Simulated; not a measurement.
Ir (fcc (Cu type)): measured values beside static-lattice DFT from the program (plane waves, PAW), each functional on its own relaxed cell.

Basis and source of the measured values:
- a, V: static lattice; 0 K; static lattice: zero-point anharmonic expansion removed; as given in Daniel Mejia-Rodriguez, S. B. Trickey, Physical review. B. (2018), arXiv:1807.09216

| quantity | measured | LDA | PBE | PBE+D3(BJ) | PBEsol | r²SCAN | r²SCAN+D4 |
|---|---|---|---|---|---|---|---|
| a (Å) | 3.831 | … | 3.870 | 3.840 | 3.830 | 3.845 | 3.836 |
| V (Å³/atom) | 14.06 | … | 14.49 | 14.16 | 14.05 | 14.21 | 14.11 |

Question: Complete the blanks.

Answer: 
- a (Å), LDA: 3.811
- V (Å³/atom), LDA: 13.84

Errors where the measurement is reduced to the static lattice: a: LDA -0.5 %, PBE 1.0 %, PBE+D3(BJ) 0.2 %, PBEsol 0.0 %, r²SCAN 0.4 %, r²SCAN+D4 0.1 %; V: LDA -1.6 %, PBE 3.1 %, PBE+D3(BJ) 0.7 %, PBEsol -0.1 %, r²SCAN 1.1 %, r²SCAN+D4 0.4 %.

All cells were relaxed under the symmetry of their starts (and spin orders); stability against distortions was not tested throughout. Rows with no word on spin ran without spin polarisation. Spin–orbit coupling is left out wherever it is not named.

Potentials: the earlier of the program's two PAW sets. The files were generated under PBE; for other functionals the program regenerates the frozen cores, and for LDA and PBEsol the local potential too.

The program is a plane-wave DFT code.
